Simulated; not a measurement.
**Ionisation of O³⁺: one atom, several choices of relativity**

How much does the choice of relativity matter for taking an electron from O³⁺? Both O³⁺ ([He] 2s2 2p1) and O⁴⁺ ([He] 2s2) are run for each choice.

The numbers are computed with a radial shooting solver on a logarithmic mesh, Libxc functionals (Kohn-Sham, BLYP, spin-unpolarised, spherical densities), except any that are marked as measured or tabulated.

## 1. What is computed

- element: oxygen (Z = 8)
- charge: +3
- electrons: 5
- configuration: [He] 2s2 2p1
- ion: O⁴⁺, [He] 2s2
- choices: non-relativistic; scalar-relativistic; Dirac, 2j+1 shares; Dirac, low j first; scalar-relativistic, finite nucleus; Dirac, 2j+1 shares, finite nucleus; Dirac, c × 0.75; Dirac, c × 3; Dirac, c × 1.5

## 2. non-relativistic: O³⁺

The run's settings:

```text
Z 8
configuration [He] 2s2 2p1 3s0 3p0
relativity non-relativistic
functional b88,lyp
spin unpolarised
nucleus point
```

## 3. non-relativistic: O⁴⁺

The run's settings:

```text
Z 8
configuration [He] 2s2
relativity non-relativistic
functional b88,lyp
spin unpolarised
nucleus point
```

## 4. scalar-relativistic: O³⁺

The run's settings:

```text
Z 8
configuration [He] 2s2 2p1 3s0 3p0
relativity scalar-relativistic
functional b88,lyp
spin unpolarised
nucleus point
c 137.035999084
```

## 5. scalar-relativistic: O⁴⁺

The run's settings:

```text
Z 8
configuration [He] 2s2
relativity scalar-relativistic
functional b88,lyp
spin unpolarised
nucleus point
c 137.035999084
```

## 6. Dirac, 2j+1 shares: O³⁺

The run's settings:

```text
Z 8
configuration [He] 2s2 2p1 3s0 3p0
relativity Dirac
functional b88,lyp
spin unpolarised
j_filling average
nucleus point
c 137.035999084
```

## 7. Dirac, 2j+1 shares: O⁴⁺

Input: that of step 6 with these lines changed.

```diff
@@ -1,3 +1,3 @@
 Z 8
-configuration [He] 2s2 2p1 3s0 3p0
+configuration [He] 2s2
 relativity Dirac
```

## 8. Dirac, low j first: O³⁺

The run's settings:

```text
Z 8
configuration [He] 2s2 2p1 3s0 3p0
relativity Dirac
functional b88,lyp
spin unpolarised
j_filling energy
nucleus point
c 137.035999084
```

## 9. Dirac, low j first: O⁴⁺

Input: that of step 8 with these lines changed.

```diff
@@ -1,3 +1,3 @@
 Z 8
-configuration [He] 2s2 2p1 3s0 3p0
+configuration [He] 2s2
 relativity Dirac
```

## 10. scalar-relativistic, finite nucleus: O³⁺

The run's settings:

```text
Z 8
configuration [He] 2s2 2p1 3s0 3p0
relativity scalar-relativistic
functional b88,lyp
spin unpolarised
nucleus finite rms 2.6991 fm
c 137.035999084
```

## 11. scalar-relativistic, finite nucleus: O⁴⁺

The run's settings:

```text
Z 8
configuration [He] 2s2
relativity scalar-relativistic
functional b88,lyp
spin unpolarised
nucleus finite rms 2.6991 fm
c 137.035999084
```

## 12. Dirac, 2j+1 shares, finite nucleus: O³⁺

The run's settings:

```text
Z 8
configuration [He] 2s2 2p1 3s0 3p0
relativity Dirac
functional b88,lyp
spin unpolarised
j_filling average
nucleus finite rms 2.6991 fm
c 137.035999084
```

## 13. Dirac, 2j+1 shares, finite nucleus: O⁴⁺

Input: that of step 12 with these lines changed.

```diff
@@ -1,3 +1,3 @@
 Z 8
-configuration [He] 2s2 2p1 3s0 3p0
+configuration [He] 2s2
 relativity Dirac
```

## 14. Dirac, c × 0.75: O³⁺

The run's settings:

```text
Z 8
configuration [He] 2s2 2p1 3s0 3p0
relativity Dirac
functional b88,lyp
spin unpolarised
j_filling average
nucleus point
c 102.777
```

## 15. Dirac, c × 0.75: O⁴⁺

The run's settings:

```text
Z 8
configuration [He] 2s2
relativity Dirac
functional b88,lyp
spin unpolarised
j_filling average
nucleus point
c 102.777
```

## 16. Dirac, c × 3: O³⁺

The run's settings:

```text
Z 8
configuration [He] 2s2 2p1 3s0 3p0
relativity Dirac
functional b88,lyp
spin unpolarised
j_filling average
nucleus point
c 411.108
```

## 17. Dirac, c × 3: O⁴⁺

The run's settings:

```text
Z 8
configuration [He] 2s2
relativity Dirac
functional b88,lyp
spin unpolarised
j_filling average
nucleus point
c 411.108
```

## 18. Dirac, c × 1.5: O³⁺

The run's settings:

```text
Z 8
configuration [He] 2s2 2p1 3s0 3p0
relativity Dirac
functional b88,lyp
spin unpolarised
j_filling average
nucleus point
c 205.554
```

## 19. Dirac, c × 1.5: O⁴⁺

The run's settings:

```text
Z 8
configuration [He] 2s2
relativity Dirac
functional b88,lyp
spin unpolarised
j_filling average
nucleus point
c 205.554
```

Q: Predict the outcome of this session. Wanted: for each run, relativity; E(O³⁺); Δ-SCF; −ε(HOMO); <r> HOMO; error.

The runs gave:

| relativity | E(O³⁺) (hartree) | Δ-SCF (eV) | −ε(HOMO) (eV) | <r> HOMO (bohr) | error (eV) |
| --- | --- | --- | --- | --- | --- |
| non-relativistic | -71.20203 | 77.028 | 65.054 | 0.9188 | -0.39 |
| scalar-relativistic | -71.25953 | 77.031 | 65.055 | 0.9185 | -0.38 |
| Dirac, 2j+1 shares | -71.25953 | 77.031 | 65.032 | 0.9188 | -0.38 |
| Dirac, low j first | -71.26108 | 77.074 | 65.088 | 0.9179 | -0.34 |
| scalar-relativistic, finite nucleus | -71.25951 | 77.031 | 65.055 | 0.9185 | -0.38 |
| Dirac, 2j+1 shares, finite nucleus | -71.25951 | 77.031 | 65.032 | 0.9188 | -0.38 |
| Dirac, c × 0.75 | -71.30438 | 77.034 | 65.015 | 0.9189 | -0.38 |
| Dirac, c × 3 | -71.20841 | 77.029 | 65.051 | 0.9188 | -0.38 |
| Dirac, c × 1.5 | -71.22756 | 77.030 | 65.044 | 0.9188 | -0.38 |

The NIST Atomic Spectra Database lists 77.414 eV (measured). Nearest is Dirac, low j first (-0.34 eV off), farthest non-relativistic (-0.39 eV). Runs with a scaled speed of light are not ranked. The ionisation energies span 0.05 eV, the total energies of O³⁺ 2.78 eV (scaled speeds of light included): most of the change in the total cancels in the difference. From the non-relativistic level to Dirac, 2j+1 shares, finite nucleus the 1s level goes from -587.20 to -587.63 eV and the ionisation energy moves by +0.00 eV. Levels marked c × scale the speed of light and are no model of nature. Spin polarisation and multiplet splitting of open shells are left out at every level.

**Sources of the measured values.**

From NIST Atomic Spectra Database: ionisation energy of O³⁺ 77.4135 eV.

Timing: 18 timed runs behind this took 0.02 to 0.05 s of wall time each (median 0.03 s), on one thread (processor not recorded).
